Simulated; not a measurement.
**AlSiH (singlet): RKS PBE0, RPA-PBE over a scan of the distance Si1–Al2, cc-pVTZ**

How well do these functionals follow the top wave-function level for AlSiH (singlet) over a scan of the distance Si1–Al2?

The runs use an electronic-structure code, Gaussian basis; cc-pVTZ, all electrons in the functionals, frozen cores in the correlation of double hybrids and RPA.

To be run: RKS PBE0, RPA-PBE, at 2.158 Å; 2.421 Å; 2.647 Å; 2.864 Å; 3.191 Å; 3.629 Å; 4.219 Å; 4.863 Å; 5.826 Å; 7.135 Å; 9.137 Å.

22 further runs of the same task are left out: 4 for a known fault of the program, 1 for a mislabelled method, 12 that didn't finish, 5 set aside as unsound or not needed.

## Step 1: What is computed

The geometry derives from a PBE0/def2-TZVP stationary point (not a proven minimum). One bond is set to the value named and the two fragments are kept rigid.

3 atoms, charge 0, spin multiplicity 1.

Atoms are counted from 1 here; the program's logs count them from 0.

Bond lengths: Si1–Al2 2.647 Å, Si1–H3 1.545 Å. Angles: Al2–Si1–H3 78.2°.

No dispersion term is added.

The geometry shown and the zero of energy belong to the point 2.647 Å. The yardstick, UCCSD(T), and other wave-function levels (R restricted, U unrestricted, valence and pair active spaces) come from earlier runs.

## Step 2: RKS PBE0, 2.158 Å

in.yaml reads:

```yaml
crystal:
  periodic: [false, false, false]
  atoms:
    - {symbol: Si, position_ang: [0.000000, -0.058872, 1.042757]}
    - {symbol: Al, position_ang: [0.000000, 0.006659, -1.114248]}
    - {symbol: H, position_ang: [0.000000, 1.462151, 0.771646]}
basis:
  gaussian: {orbitals: cc-pVTZ}
hamiltonian: {xc: {name: PBE0}}
```

The run is started by

```
$ dft run in.yaml --threads 1 --pin off --events-out ev --progress --plain --max-ram 2393MiB
```

Log:

```text
Functional definition: PBE0
  name "PBE0"
  cite "Adamo & Barone, J. Chem. Phys. 110, 6158 (1999) doi:10.1063/1.478522"
  cite "Perdew, Burke & Ernzerhof, Phys. Rev. Lett. 77, 3865 (1996) doi:10.1103/PhysRevLett.77.3865"
  parent pbe
  parameter a = 0.25
  parameter kappa = 0.804
  parameter beta = 0.06672455060314922
  exchange = (1 - a)*pbe_x(kappa = kappa, mu = beta*pi^2/3) + a*exact_x
  correlation = pbe_c(beta = beta)
629 factors; their error is unknown
mean field evaluation 1: about -14478.2959 eV, gradient 2.3e1 eV
mean field evaluation 2: about -14464.4137 eV, gradient 5.6e1 eV
mean field evaluation 4: about -14481.1065 eV, gradient 4.6e0 eV
mean field evaluation 8: about -14481.2142 eV, gradient 3.3e-2 eV
mean field evaluation 16: about -14481.2662 eV, gradient 2.7e-5 eV
mean field evaluation 32: about -14481.2527 eV, gradient 3.6e-1 eV
mean field -14481.26620346 eV, -532.1767172224 hartree, gradient 2.0e-5 eV, S^2 0.000000; 4 other end points of the search recorded, 0 dependent functions left out
reference -14481.26622441 eV, -532.1767179922 hartree; 14, 14 occupied and 68, 68 virtual orbitals, 629 factors
Total energy: -14481.26622441 eV, -532.1767179922 hartree
```

Wall time 1.4 s (1 thread of AMD EPYC 9R45, shared host).

## Step 3: RKS PBE0, 2.421 Å

in.yaml reads:

```yaml
crystal:
  periodic: [false, false, false]
  atoms:
    - {symbol: Si, position_ang: [0.000000, -0.062715, 1.169246]}
    - {symbol: Al, position_ang: [0.000000, 0.010803, -1.250638]}
    - {symbol: H, position_ang: [0.000000, 1.458308, 0.898135]}
basis:
  gaussian: {orbitals: cc-pVTZ}
hamiltonian: {xc: {name: PBE0}}
```

The command is unchanged.

Log:

```text
Functional definition: PBE0
  name "PBE0"
  cite "Adamo & Barone, J. Chem. Phys. 110, 6158 (1999) doi:10.1063/1.478522"
  cite "Perdew, Burke & Ernzerhof, Phys. Rev. Lett. 77, 3865 (1996) doi:10.1103/PhysRevLett.77.3865"
  parent pbe
  parameter a = 0.25
  parameter kappa = 0.804
  parameter beta = 0.06672455060314922
  exchange = (1 - a)*pbe_x(kappa = kappa, mu = beta*pi^2/3) + a*exact_x
  correlation = pbe_c(beta = beta)
629 factors; their error is unknown
mean field evaluation 1: about -14478.1441 eV, gradient 2.2e1 eV
mean field evaluation 2: about -14458.0530 eV, gradient 6.3e1 eV
mean field evaluation 4: about -14481.0311 eV, gradient 4.5e0 eV
mean field evaluation 8: about -14481.1380 eV, gradient 2.1e-2 eV
mean field evaluation 16: about -14481.2159 eV, gradient 8.9e-1 eV
mean field evaluation 32: about -14481.1380 eV, gradient 4.4e-2 eV
mean field -14481.32438507 eV, -532.1788553573 hartree, gradient 9.5e-6 eV, S^2 0.000000; 7 other end points of the search recorded, 0 dependent functions left out
reference -14481.32440681 eV, -532.1788561561 hartree; 14, 14 occupied and 68, 68 virtual orbitals, 629 factors
Total energy: -14481.32440681 eV, -532.1788561561 hartree
```

It took 1.8 s on 1 thread of AMD EPYC 9R45, shared host.

## Step 4: RKS PBE0, 2.647 Å

in.yaml reads:

```yaml
crystal:
  periodic: [false, false, false]
  atoms:
    - {symbol: Si, position_ang: [0.000000, -0.066010, 1.277710]}
    - {symbol: Al, position_ang: [0.000000, 0.014356, -1.367591]}
    - {symbol: H, position_ang: [0.000000, 1.455013, 1.006599]}
basis:
  gaussian: {orbitals: cc-pVTZ}
hamiltonian: {xc: {name: PBE0}}
```

Launched as before.

Log:

```text
Functional definition: PBE0
  name "PBE0"
  cite "Adamo & Barone, J. Chem. Phys. 110, 6158 (1999) doi:10.1063/1.478522"
  cite "Perdew, Burke & Ernzerhof, Phys. Rev. Lett. 77, 3865 (1996) doi:10.1103/PhysRevLett.77.3865"
  parent pbe
  parameter a = 0.25
  parameter kappa = 0.804
  parameter beta = 0.06672455060314922
  exchange = (1 - a)*pbe_x(kappa = kappa, mu = beta*pi^2/3) + a*exact_x
  correlation = pbe_c(beta = beta)
629 factors; their error is unknown
mean field evaluation 1: about -14477.6922 eV, gradient 2.2e1 eV
mean field evaluation 2: about -14450.2687 eV, gradient 7.1e1 eV
mean field evaluation 4: about -14480.7186 eV, gradient 3.1e0 eV
mean field evaluation 8: about -14480.8311 eV, gradient 1.1e-1 eV
mean field evaluation 16: about -14480.8312 eV, gradient 2.9e-5 eV
mean field evaluation 32: about -14481.4193 eV, gradient 1.2e-5 eV
mean field -14481.41925779 eV, -532.1823418653 hartree, gradient 1.1e-5 eV, S^2 0.000000; 4 other end points of the search recorded, 0 dependent functions left out
reference -14481.41927999 eV, -532.1823426809 hartree; 14, 14 occupied and 68, 68 virtual orbitals, 629 factors
Total energy: -14481.41927999 eV, -532.1823426809 hartree
```

It took 1.4 s on 1 thread of AMD EPYC 9R45, shared host.

## Step 5: RKS PBE0, 2.864 Å

in.yaml reads:

```yaml
crystal:
  periodic: [false, false, false]
  atoms:
    - {symbol: Si, position_ang: [0.000000, -0.069187, 1.382306]}
    - {symbol: Al, position_ang: [0.000000, 0.017783, -1.480374]}
    - {symbol: H, position_ang: [0.000000, 1.451836, 1.111195]}
basis:
  gaussian: {orbitals: cc-pVTZ}
hamiltonian: {xc: {name: PBE0}}
```

The command is unchanged.

Log:

```text
Functional definition: PBE0
  name "PBE0"
  cite "Adamo & Barone, J. Chem. Phys. 110, 6158 (1999) doi:10.1063/1.478522"
  cite "Perdew, Burke & Ernzerhof, Phys. Rev. Lett. 77, 3865 (1996) doi:10.1103/PhysRevLett.77.3865"
  parent pbe
  parameter a = 0.25
  parameter kappa = 0.804
  parameter beta = 0.06672455060314922
  exchange = (1 - a)*pbe_x(kappa = kappa, mu = beta*pi^2/3) + a*exact_x
  correlation = pbe_c(beta = beta)
629 factors; their error is unknown
mean field evaluation 1: about -14480.6118 eV, gradient 1.1e1 eV
mean field evaluation 2: about -14480.6559 eV, gradient 1.1e1 eV
mean field evaluation 4: about -14481.2825 eV, gradient 5.3e-1 eV
mean field evaluation 8: about -14481.3357 eV, gradient 9.2e-3 eV
mean field evaluation 16: about -14481.2033 eV, gradient 2.5e0 eV
mean field -14481.33565666 eV, -532.1792695805 hartree, gradient 1.9e-5 eV, S^2 0.000000; 1 other end points of the search recorded, 0 dependent functions left out
reference -14481.33567931 eV, -532.1792704127 hartree; 14, 14 occupied and 68, 68 virtual orbitals, 629 factors
Total energy: -14481.33567931 eV, -532.1792704127 hartree
```

It took 0.63 s on 1 thread of AMD EPYC 9R45, shared host.

From 2.647 Å: +8.1 kJ/mol.

## Step 6: RKS PBE0, 3.191 Å

in.yaml reads:

```yaml
crystal:
  periodic: [false, false, false]
  atoms:
    - {symbol: Si, position_ang: [0.000000, -0.073965, 1.539575]}
    - {symbol: Al, position_ang: [0.000000, 0.022935, -1.649953]}
    - {symbol: H, position_ang: [0.000000, 1.447058, 1.268464]}
basis:
  gaussian: {orbitals: cc-pVTZ}
hamiltonian: {xc: {name: PBE0}}
```

Launched as before.

Log:

```text
Functional definition: PBE0
  name "PBE0"
  cite "Adamo & Barone, J. Chem. Phys. 110, 6158 (1999) doi:10.1063/1.478522"
  cite "Perdew, Burke & Ernzerhof, Phys. Rev. Lett. 77, 3865 (1996) doi:10.1103/PhysRevLett.77.3865"
  parent pbe
  parameter a = 0.25
  parameter kappa = 0.804
  parameter beta = 0.06672455060314922
  exchange = (1 - a)*pbe_x(kappa = kappa, mu = beta*pi^2/3) + a*exact_x
  correlation = pbe_c(beta = beta)
629 factors; their error is unknown
mean field evaluation 1: about -14479.9891 eV, gradient 1.2e1 eV
mean field evaluation 2: about -14479.2180 eV, gradient 1.7e1 eV
mean field evaluation 4: about -14480.9665 eV, gradient 8.4e-1 eV
mean field evaluation 8: about -14481.0222 eV, gradient 1.1e-1 eV
mean field evaluation 16: about -14480.2633 eV, gradient 5.8e0 eV
mean field -14481.02224968 eV, -532.1677520861 hartree, gradient 6.3e-5 eV, S^2 0.000000; 1 other end points of the search recorded, 0 dependent functions left out
reference -14481.02227299 eV, -532.1677529431 hartree; 14, 14 occupied and 68, 68 virtual orbitals, 629 factors
Total energy: -14481.02227299 eV, -532.1677529431 hartree
```

Wall time 0.6 s (1 thread of AMD EPYC 9R45, shared host).

From 2.647 Å: +38.3 kJ/mol.

## Step 7: RKS PBE0, 3.629 Å

in.yaml reads:

```yaml
crystal:
  periodic: [false, false, false]
  atoms:
    - {symbol: Si, position_ang: [0.000000, -0.080365, 1.750230]}
    - {symbol: Al, position_ang: [0.000000, 0.029835, -1.877096]}
    - {symbol: H, position_ang: [0.000000, 1.440658, 1.479119]}
basis:
  gaussian: {orbitals: cc-pVTZ}
hamiltonian: {xc: {name: PBE0}}
```

The command is unchanged.

Log:

```text
Functional definition: PBE0
  name "PBE0"
  cite "Adamo & Barone, J. Chem. Phys. 110, 6158 (1999) doi:10.1063/1.478522"
  cite "Perdew, Burke & Ernzerhof, Phys. Rev. Lett. 77, 3865 (1996) doi:10.1103/PhysRevLett.77.3865"
  parent pbe
  parameter a = 0.25
  parameter kappa = 0.804
  parameter beta = 0.06672455060314922
  exchange = (1 - a)*pbe_x(kappa = kappa, mu = beta*pi^2/3) + a*exact_x
  correlation = pbe_c(beta = beta)
629 factors; their error is unknown
mean field evaluation 1: about -14478.8861 eV, gradient 1.4e1 eV
mean field evaluation 2: about -14473.8214 eV, gradient 3.0e1 eV
mean field evaluation 4: about -14480.4366 eV, gradient 1.8e0 eV
mean field evaluation 8: about -14480.5085 eV, gradient 4.6e-2 eV
mean field evaluation 16: about -14479.6615 eV, gradient 6.4e0 eV
mean field -14480.50853291 eV, -532.1488733432 hartree, gradient 4.2e-5 eV, S^2 0.000000; 1 other end points of the search recorded, 0 dependent functions left out
reference -14480.50855696 eV, -532.1488742270 hartree; 14, 14 occupied and 68, 68 virtual orbitals, 629 factors
Total energy: -14480.50855696 eV, -532.1488742270 hartree
```

Wall time 0.6 s (1 thread of AMD EPYC 9R45, shared host).

From 2.647 Å: +87.9 kJ/mol.

## Step 8: RKS PBE0, 4.219 Å

in.yaml reads:

```yaml
crystal:
  periodic: [false, false, false]
  atoms:
    - {symbol: Si, position_ang: [0.000000, -0.549713, 1.496055]}
    - {symbol: Al, position_ang: [0.000000, -0.421596, -2.720999]}
    - {symbol: H, position_ang: [0.000000, 0.971310, 1.224944]}
basis:
  gaussian: {orbitals: cc-pVTZ}
hamiltonian: {xc: {name: PBE0}}
```

Launched as before.

Log:

```text
Functional definition: PBE0
  name "PBE0"
  cite "Adamo & Barone, J. Chem. Phys. 110, 6158 (1999) doi:10.1063/1.478522"
  cite "Perdew, Burke & Ernzerhof, Phys. Rev. Lett. 77, 3865 (1996) doi:10.1103/PhysRevLett.77.3865"
  parent pbe
  parameter a = 0.25
  parameter kappa = 0.804
  parameter beta = 0.06672455060314922
  exchange = (1 - a)*pbe_x(kappa = kappa, mu = beta*pi^2/3) + a*exact_x
  correlation = pbe_c(beta = beta)
629 factors; their error is unknown
mean field evaluation 1: about -14477.3041 eV, gradient 1.6e1 eV
mean field evaluation 2: about -14420.4542 eV, gradient 5.7e1 eV
mean field evaluation 4: about -14479.7025 eV, gradient 3.8e0 eV
mean field evaluation 8: about -14479.8775 eV, gradient 1.2e-1 eV
mean field evaluation 16: about -14479.8776 eV, gradient 1.0e-4 eV
mean field evaluation 32: about -14477.8686 eV, gradient 1.2e1 eV
mean field -14479.87756757 eV, -532.1256857948 hartree, gradient 9.0e-6 eV, S^2 0.000000; 3 other end points of the search recorded, 0 dependent functions left out
reference -14479.87759248 eV, -532.1256867102 hartree; 14, 14 occupied and 68, 68 virtual orbitals, 629 factors
Total energy: -14479.87759248 eV, -532.1256867102 hartree
```

It took 0.9 s on 1 thread of AMD EPYC 9R45, shared host.

From 2.647 Å: +148.8 kJ/mol.

## Step 9: RKS PBE0, 4.863 Å

in.yaml reads:

```yaml
crystal:
  periodic: [false, false, false]
  atoms:
    - {symbol: Si, position_ang: [0.000000, -0.556232, 1.710623]}
    - {symbol: Al, position_ang: [0.000000, -0.408559, -3.150135]}
    - {symbol: H, position_ang: [0.000000, 0.964791, 1.439512]}
basis:
  gaussian: {orbitals: cc-pVTZ}
hamiltonian: {xc: {name: PBE0}}
```

Launched as before.

Log:

```text
Functional definition: PBE0
  name "PBE0"
  cite "Adamo & Barone, J. Chem. Phys. 110, 6158 (1999) doi:10.1063/1.478522"
  cite "Perdew, Burke & Ernzerhof, Phys. Rev. Lett. 77, 3865 (1996) doi:10.1103/PhysRevLett.77.3865"
  parent pbe
  parameter a = 0.25
  parameter kappa = 0.804
  parameter beta = 0.06672455060314922
  exchange = (1 - a)*pbe_x(kappa = kappa, mu = beta*pi^2/3) + a*exact_x
  correlation = pbe_c(beta = beta)
629 factors; their error is unknown
mean field evaluation 1: about -14475.9323 eV, gradient 1.6e1 eV
mean field evaluation 2: about -14414.1071 eV, gradient 5.6e1 eV
mean field evaluation 4: about -14479.2903 eV, gradient 1.5e0 eV
mean field evaluation 8: about -14479.3050 eV, gradient 1.0e-1 eV
mean field evaluation 16: about -14479.3570 eV, gradient 1.2e-3 eV
mean field evaluation 32: about -14478.7394 eV, gradient 4.5e-5 eV
mean field -14479.35696775 eV, -532.1065541042 hartree, gradient 2.6e-6 eV, S^2 0.000000; 8 other end points of the search recorded, 0 dependent functions left out
reference -14479.35699373 eV, -532.1065550590 hartree; 14, 14 occupied and 68, 68 virtual orbitals, 629 factors
Total energy: -14479.35699373 eV, -532.1065550590 hartree
```

Wall time 1.8 s (1 thread of AMD EPYC 9R45, shared host).

From 2.647 Å: +199.0 kJ/mol.

## Step 10: RKS PBE0, 5.826 Å

in.yaml reads:

```yaml
crystal:
  periodic: [false, false, false]
  atoms:
    - {symbol: Si, position_ang: [0.000000, -0.565980, 2.031475]}
    - {symbol: Al, position_ang: [0.000000, -0.389064, -3.791838]}
    - {symbol: H, position_ang: [0.000000, 0.955043, 1.760364]}
basis:
  gaussian: {orbitals: cc-pVTZ}
hamiltonian: {xc: {name: PBE0}}
```

Same command.

Log:

```text
Functional definition: PBE0
  name "PBE0"
  cite "Adamo & Barone, J. Chem. Phys. 110, 6158 (1999) doi:10.1063/1.478522"
  cite "Perdew, Burke & Ernzerhof, Phys. Rev. Lett. 77, 3865 (1996) doi:10.1103/PhysRevLett.77.3865"
  parent pbe
  parameter a = 0.25
  parameter kappa = 0.804
  parameter beta = 0.06672455060314922
  exchange = (1 - a)*pbe_x(kappa = kappa, mu = beta*pi^2/3) + a*exact_x
  correlation = pbe_c(beta = beta)
629 factors; their error is unknown
mean field evaluation 1: about -14474.8222 eV, gradient 1.6e1 eV
mean field evaluation 2: about -14409.5703 eV, gradient 5.7e1 eV
mean field evaluation 4: about -14475.8694 eV, gradient 1.2e1 eV
mean field evaluation 8: about -14475.8695 eV, gradient 1.2e1 eV
mean field evaluation 16: about -14478.8688 eV, gradient 2.1e-5 eV
mean field evaluation 32: about -14478.5351 eV, gradient 5.8e0 eV
mean field -14478.86878236 eV, -532.0886136219 hartree, gradient 6.5e-6 eV, S^2 0.000000; 4 other end points of the search recorded, 0 dependent functions left out
reference -14478.86881038 eV, -532.0886146516 hartree; 14, 14 occupied and 68, 68 virtual orbitals, 629 factors
Total energy: -14478.86881038 eV, -532.0886146516 hartree
```

It took 1.3 s on 1 thread of AMD EPYC 9R45, shared host.

From 2.647 Å: +246.1 kJ/mol.

## Step 11: RKS PBE0, 7.135 Å

in.yaml reads:

```yaml
crystal:
  periodic: [false, false, false]
  atoms:
    - {symbol: Si, position_ang: [0.000000, -0.579230, 2.467607]}
    - {symbol: Al, position_ang: [0.000000, -0.362564, -4.664103]}
    - {symbol: H, position_ang: [0.000000, 0.941793, 2.196496]}
basis:
  gaussian: {orbitals: cc-pVTZ}
hamiltonian: {xc: {name: PBE0}}
```

Launched as before.

Log (excerpt; [...] marks lines left out):

```text
Functional definition: PBE0
  name "PBE0"
  cite "Adamo & Barone, J. Chem. Phys. 110, 6158 (1999) doi:10.1063/1.478522"
  cite "Perdew, Burke & Ernzerhof, Phys. Rev. Lett. 77, 3865 (1996) doi:10.1103/PhysRevLett.77.3865"
  parent pbe
[...]
629 factors; their error is unknown
[...]
mean field -14478.55137652 eV, -532.0769491725 hartree, gradient 8.6e-6 eV, S^2 0.000000; 6 other end points of the search recorded, 0 dependent functions left out
reference -14478.55140490 eV, -532.0769502153 hartree; 14, 14 occupied and 68, 68 virtual orbitals, 629 factors
Total energy: -14478.55140490 eV, -532.0769502153 hartree
```

It took 2.3 s on 1 thread of AMD EPYC 9R45, shared host.

From 2.647 Å: +276.7 kJ/mol.

## Step 12: RKS PBE0, 9.137 Å

in.yaml reads:

```yaml
crystal:
  periodic: [false, false, false]
  atoms:
    - {symbol: Si, position_ang: [0.000000, -0.599494, 3.134632]}
    - {symbol: Al, position_ang: [0.000000, -0.322034, -5.998154]}
    - {symbol: H, position_ang: [0.000000, 0.921529, 2.863521]}
basis:
  gaussian: {orbitals: cc-pVTZ}
hamiltonian: {xc: {name: PBE0}}
```

Same command.

Log (excerpt; [...] marks lines left out):

```text
Functional definition: PBE0
  name "PBE0"
  cite "Adamo & Barone, J. Chem. Phys. 110, 6158 (1999) doi:10.1063/1.478522"
  cite "Perdew, Burke & Ernzerhof, Phys. Rev. Lett. 77, 3865 (1996) doi:10.1103/PhysRevLett.77.3865"
  parent pbe
[...]
629 factors; their error is unknown
[...]
mean field -14478.39391110 eV, -532.0711624252 hartree, gradient 4.8e-6 eV, S^2 0.000000; 5 other end points of the search recorded, 0 dependent functions left out
reference -14478.39394354 eV, -532.0711636171 hartree; 14, 14 occupied and 68, 68 virtual orbitals, 629 factors
Total energy: -14478.39394354 eV, -532.0711636171 hartree
```

It took 3.9 s on 1 thread of AMD EPYC 9R45, shared host.

From 2.647 Å: +291.9 kJ/mol.

## Step 13: RPA-PBE, 2.158 Å

in.yaml reads:

```yaml
crystal:
  periodic: [false, false, false]
  atoms:
    - {symbol: Si, position_ang: [0.000000, -0.058872, 1.042757]}
    - {symbol: Al, position_ang: [0.000000, 0.006659, -1.114248]}
    - {symbol: H, position_ang: [0.000000, 1.462151, 0.771646]}
basis:
  gaussian: {orbitals: cc-pVTZ}
magnetization: {spin_polarized: true, initial_magnetization: 0}
hamiltonian: {xc: {name: PBE}}
correlation: {method: rpa, electrons: outside_noble_gas}
```

Launched as before.

Log (excerpt; [...] marks lines left out):

```text
Functional definition: PBE
  name "PBE"
  cite "Perdew, Burke & Ernzerhof, Phys. Rev. Lett. 77, 3865 (1996) doi:10.1103/PhysRevLett.77.3865"
  parent pbe
[...]
502 factors; integrals over basis functions are off by at most 9.6e-4 eV
[...]
mean field -14480.48749685 eV, -532.1481002823 hartree, gradient 1.3e-8 eV, S^2 0.905845; 15 other end points of the search recorded, 0 dependent functions left out
10 core orbitals not correlated: weight in the atoms' cores, before any rotation towards them, 1.000 or more for the frozen orbitals, at most 0.000 for the correlated occupied ones
reference -14458.06377446 eV, -531.3240436838 hartree; 4, 4 occupied and 68, 68 virtual orbitals, 502 factors
Total energy: -14466.92302426 eV, -531.6496151090 hartree
```

Run time: 11 s. Hardware: 1 thread of AMD EPYC 9R45, shared host.

From the report: ⟨S²⟩ of the determinant 0.906 (pure singlet: 0.00). The determinant is far from a pure spin state, so its energy mixes those of several spin states (harmless only where they are near-degenerate, as at dissociation).

## Step 14: RPA-PBE, 2.421 Å

in.yaml reads:

```yaml
crystal:
  periodic: [false, false, false]
  atoms:
    - {symbol: Si, position_ang: [0.000000, -0.062715, 1.169246]}
    - {symbol: Al, position_ang: [0.000000, 0.010803, -1.250638]}
    - {symbol: H, position_ang: [0.000000, 1.458308, 0.898135]}
basis:
  gaussian: {orbitals: cc-pVTZ}
magnetization: {spin_polarized: true, initial_magnetization: 0}
hamiltonian: {xc: {name: PBE}}
correlation: {method: rpa, electrons: outside_noble_gas}
```

Same command.

Log (excerpt; [...] marks lines left out):

```text
Functional definition: PBE
  name "PBE"
  cite "Perdew, Burke & Ernzerhof, Phys. Rev. Lett. 77, 3865 (1996) doi:10.1103/PhysRevLett.77.3865"
  parent pbe
[...]
503 factors; integrals over basis functions are off by at most 1.1e-3 eV
[...]
mean field -14480.79420721 eV, -532.1593716801 hartree, gradient 2.4e-6 eV, S^2 1.016970; 15 other end points of the search recorded, 0 dependent functions left out
10 core orbitals not correlated: weight in the atoms' cores, before any rotation towards them, 1.000 or more for the frozen orbitals, at most 0.000 for the correlated occupied ones
reference -14458.69590332 eV, -531.3472739909 hartree; 4, 4 occupied and 68, 68 virtual orbitals, 503 factors
Total energy: -14467.31446369 eV, -531.6640002427 hartree
```

Wall time 12 s (1 thread of AMD EPYC 9R45, shared host).

From the report: ⟨S²⟩ of the determinant 1.017 (pure singlet: 0.00). The determinant is far from a pure spin state, so its energy mixes those of several spin states (harmless only where they are near-degenerate, as at dissociation).

[end of part 1 of 2]
